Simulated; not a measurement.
# AlBH (quartet): trial inputs and their diagnosis at distance B1–Al2 = 2.169 Å

3 inputs are run for AlBH (quartet) as typed; the log has to tell whether the result can be used and what must change.

Method: the settings change from run to run; program: unnamed code, Gaussian basis.

16 further runs of the same task are left out: 1 for a known fault of the program, 10 that didn't finish, 5 set aside as unsound or not needed.

### Step 1. The geometry

The geometry derives from a PBE0/def2-TZVP stationary point (not a proven minimum). One bond is set to the value named and the two fragments are kept rigid.

3 atoms, charge 0, spin multiplicity 4.

Atoms are counted from 1 here; the program's logs count them from 0.

Bond lengths: B1–Al2 2.169 Å, Al2–H3 1.577 Å. Angles: B1–Al2–H3 180.0°.

Geometry (Å):

```xyz
3
charge 0, multiplicity 4
B     0.00000    0.00000    1.97167
Al    0.00000    0.00000   -0.19733
H     0.00000    0.00000   -1.77433
```

### Step 2. Attempt 1

in.yaml

```yaml
crystal:
  periodic: [false, false, false]
  atoms:
    - {symbol: B, position_ang: [0.000000, 0.000000, 1.971667]}
    - {symbol: Al, position_ang: [0.000000, 0.000000, -0.197333]}
    - {symbol: H, position_ang: [0.000000, 0.000000, -1.774333]}
basis:
  gaussian: {orbitals: STO-3G}
magnetization: {spin_polarized: false, initial_magnetization: 3}
correlation: {method: qcisd_t, electrons: valence}
accuracy: high
output: {forces: true}
```

Command:

```bash
dft run in.yaml --threads 1 --pin off --events-out ev --progress --plain --max-ram 2393MiB
```

The log of the run:

```text
Error: YAML parse error: error: line 10 column 23: unknown variant `qcisd_t`, expected one of mp2, rpa, ccsd, ccsd_t, bccd, bccd_t, ccsdt, ccsdt_q, ccsdt_q_b, ccsdtq, fci, sc_nevpt2, fic_nevpt4_sd, fic_mrcisd_q, fic_mrcisd_q_relaxed
  --> <input>:10:23
   |
 8 |   gaussian: {orbitals: STO-3G}
 9 | magnetization: {spin_polarized: false, initial_magnetization: 3}
10 | correlation: {method: qcisd_t, electrons: valence}
   |                       ^ unknown variant `qcisd_t`, expected one of mp2, rpa, ccsd, ccsd_t, bccd, bccd_t, ccsdt, ccsdt_q, ccsdt_q_b, ccsdtq, fci, sc_nevpt2, fic_nevpt4_sd, fic_mrcisd_q, fic_mrcisd_q_relaxed
11 | accuracy: high
12 | output: {forces: true}
   |
```

Wall time 0.03 s (1 thread of Arm Neoverse N1, shared host).

What is wrong: The run was refused. The method's name isn't one that the program knows. To mend it, name one from the list in the message.

### Step 3. Attempt 2

in.yaml

```yaml
crystal:
  periodic: [false, false, false]
  atoms:
    - {symbol: B, position_ang: [0.000000, 0.000000, 1.971667]}
    - {symbol: Al, position_ang: [0.000000, 0.000000, -0.197333]}
    - {symbol: H, position_ang: [0.000000, 0.000000, -1.774333]}
basis:
  gaussian: {orbitals: 6-31G}
magnetization: {spin_polarized: false, initial_magnetization: 3}
correlation: {method: ccsd, electrons: valence}
scf: {lower_state_search: full}
frozen_core: true
output: {forces: true}
```

Same command.

The log of the run:

```text
Error: YAML parse error: error: line 12 column 1: unknown field `frozen_core`, expected one of crystal, accuracy, basis, kpoints, hamiltonian, magnetization, projection, total_charge, correlation, batch, efield, external_charges, scf, relax, neb, saddle, md, ramp, phonons, dielectric, real_time, elastic, magnetic_configurations, gw, evaluate, workflow, output, checkpoint, execution
  --> <input>:12:1
   |
10 | correlation: {method: ccsd, electrons: valence}
11 | scf: {lower_state_search: full}
12 | frozen_core: true
   | ^ unknown field `frozen_core`, expected one of crystal, accuracy, basis, kpoints, hamiltonian, magnetization, projection, total_charge, correlation, batch, efield, external_charges, scf, relax, neb, saddle, md, ramp, phonons, dielectric, real_time, elastic, magnetic_configurations, gw, evaluate, workflow, output, checkpoint, execution
13 | output: {forces: true}
   |
```

It took 0.03 s on 1 thread of Arm Neoverse N1, shared host.

What is wrong: The run was refused. The input holds a key that the program doesn't read here. To mend it, remove it or spell it as the reference does.

### Step 4. Attempt 3

in.yaml

```yaml
crystal:
  periodic: [false, false, false]
  atoms:
    - {symbol: B, position_ang: [0.000000, 0.000000, 1.971667]}
    - {symbol: Al, position_ang: [0.000000, 0.000000, -0.197333]}
    - {symbol: H, position_ang: [0.000000, 0.000000, -1.774333]}
basis:
  gaussian: {orbitals: def2-TZVPP}
magnetization: {spin_polarized: false, initial_magnetization: 3}
correlation: {method: ccsdtq, electrons: all}
```

Launched as before.

The log of the run:

```text
Functional definition: HF
  name "HF"
  cite "Fock, Z. Phys. 61, 126 (1930) doi:10.1007/BF01340294"
  parent pbe
  exchange = exact_x
  correlation = 0
1006 factors; integrals over basis functions are off by at most 1.7e-7 eV
mean field evaluation 1: about -7264.5666 eV, gradient 7.6e0 eV
mean field evaluation 2: about -7264.5682 eV, gradient 7.6e0 eV
mean field evaluation 4: about -7265.7839 eV, gradient 2.2e0 eV
mean field evaluation 8: about -7265.9882 eV, gradient 3.6e-1 eV
mean field evaluation 16: about -7265.9971 eV, gradient 1.7e-6 eV
mean field evaluation 32: about -7265.0406 eV, gradient 4.7e0 eV
mean field evaluation 64: about -7263.5543 eV, gradient 7.9e-4 eV
mean field evaluation 96: about -7261.8981 eV, gradient 1.6e-3 eV
mean field evaluation 128: about -7264.1056 eV, gradient 3.5e-4 eV
mean field evaluation 160: about -7262.5841 eV, gradient 1.0e1 eV
mean field -7265.99706877 eV, -267.0204672076 hartree, gradient 1.7e-6 eV, S^2 3.750000; 5 other end points of the search recorded, 0 dependent functions left out
determinant -7265.99706877 eV, -267.0204672076 hartree, with singles and doubles -7274.63380256 eV, -267.3378613202 hartree
determinant -7264.10556642 eV, -266.9509557783 hartree, with singles and doubles -7272.39903329 eV, -267.2557350644 hartree
determinant -7263.55431658 eV, -266.9306977204 hartree, with singles and doubles -7272.11622466 eV, -267.2453420387 hartree
determinant -7262.95044542 eV, -266.9085058645 hartree, with singles and doubles -7271.92578302 eV, -267.2383434376 hartree
reference -7265.99706877 eV, -267.0204672076 hartree; 11, 8 occupied and 76, 79 virtual orbitals, 1006 factors
Error: with its amplitudes the run needs 518.11 GiB of memory by its plan, which may be too low or too high, and 2.33 GiB are given
refused for memory
```

It took 18 s on 1 thread of Arm Neoverse N1, shared host.

Diagnosis: The run was refused for memory. The method is too large for the memory allowed. Fix: freeze cores, shrink the basis or take a lower level.

### Step 5. How the runs ended

| attempt | level | ended | cause | time |
| --- | --- | --- | --- | --- |
| 1 | 'qcisd_t'/STO-3G | refused | the method's name isn't one that the program knows | 0.03 s |
| 2 | CCSD on ROHF/6-31G | refused | the input holds a key that the program doesn't read here | 0.03 s |
| 3 | CCSDTQ on ROHF/def2-TZVPP | out of memory | the method is too large for the memory allowed | 18 s |

2 refused, 1 out of memory.
